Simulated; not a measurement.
Ca3GeN: computed properties

The calculation used an electronic-structure code, DFT PBE, scalar-relativistic, plane waves, PAW.

Cutoff 420 eV; k points 8×8×8 on the computed 5-atom cell (Γ-centred); Gaussian smearing, width 0.10 eV; no spin polarisation.

The structure is relaxed at this level of theory with its symmetry kept. Whether it is the stable form of this composition wasn't checked.

```cif
data_structure
_symmetry_space_group_name_H-M 'Pm-3m'
_symmetry_Int_Tables_number 221
_cell_length_a 4.8174
_cell_length_b 4.8174
_cell_length_c 4.8174
_cell_angle_alpha 90.000
_cell_angle_beta 90.000
_cell_angle_gamma 90.000
_cell_volume 111.80
loop_
_atom_site_label
_atom_site_type_symbol
_atom_site_symmetry_multiplicity
_atom_site_Wyckoff_symbol
_atom_site_fract_x
_atom_site_fract_y
_atom_site_fract_z
_atom_site_occupancy
Ca1 Ca 3 c 0.00000 0.50000 0.50000 1
Ge1 Ge 1 a 0.00000 0.00000 0.00000 1
N1 N 1 b 0.50000 0.50000 0.50000 1
```

| Property | Result |
| --- | --- |
| Space group | Pm-3m (No. 221) |
| Volume per atom | 22.36 Å³ |
| Formation energy from the elements' standard states (uncorrected) | -0.731 eV/atom |
| Kohn–Sham band gap | none (metal) |
| Density of states at the Fermi level | 4.75 states/eV per cell |
| Löwdin character within 0.5 eV of the Fermi level | Ge 4p 71 %, N 2p 11 %, unprojected 14 % |
| Bulk modulus | 55 GPa |
| Its pressure derivative | 4.1 |
| Bader charges (e) | Ca (3 in the cell) 1.31, Ge (1 in the cell) -1.98, N (1 in the cell) -1.93 |

Time and hardware: 12 of the runs behind this needed 1.4 to 45 s of wall time each (median 5.9 s), on one thread (processor not recorded). Among them: PBE single point (8 runs), 5.8 to 45 s each; PBE cell relaxation, 27 s. The times give a sense of scale, and aren't a controlled comparison. The program was a development build.
